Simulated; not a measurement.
Diatomic P₂, closed-shell singlet (the spin of the measured ground state).

Seven points along R, fitted to fifth degree in 1/R; most abundant isotopes. In def2 and cc sets the state is the lowest found near the PBE0 minimum, followed along R. The singlet is held restricted. HF and MP2 rows in def2 and cc sets belong to the determinant that coupled cluster picked by its CCSD energy.

Cores are frozen in the correlated methods. CBS(a, b) extrapolates the correlation energy as X⁻³ and adds the Hartree–Fock energy of set b.

The values were computed with an electronic-structure code.

Question: What bond length and harmonic frequency does MP2/CBS(def2-TZVPP, def2-QZVPP) give?

Answer: r_e = 1.911 Å, ω_e = 744 cm⁻¹.

Question: What bond length and harmonic frequency does CCSD/aug-cc-pV(T+d)Z give, and what D_e (from each atom's lowest state at the same level)?

Answer: r_e = 1.894 Å, ω_e = 810 cm⁻¹, D_e = 4.25 eV.

Question: What bond length and harmonic frequency does CCSD(T)/CBS(aug-cc-pV(T+d)Z, aug-cc-pV(Q+d)Z) give, and what D_e (from each atom's lowest state at the same level)?

Answer: r_e = 1.898 Å, ω_e = 789 cm⁻¹, D_e = 5.03 eV.

Measured for the ground state: r_e 1.8934 Å [Huber and Herzberg (1979), NIST Chemistry WebBook]. ω_e 780.77 cm-1, ω_e x_e 2.835 cm-1, B_e 0.30362 cm-1, α_e 0.00149 cm-1 [Irikura, J. Phys. Chem. Ref. Data 36, 389 (2007)]. D_0 5.033 eV [from 0 K enthalpies of formation in NIST CCCBDB].

Doubts at one or more of the structures used: a restricted determinant that unrestricted orbitals would lower (MP2/CBS(def2-TZVPP, def2-QZVPP), CCSD/aug-cc-pV(T+d)Z, CCSD(T)/CBS(aug-cc-pV(T+d)Z, aug-cc-pV(Q+d)Z)).
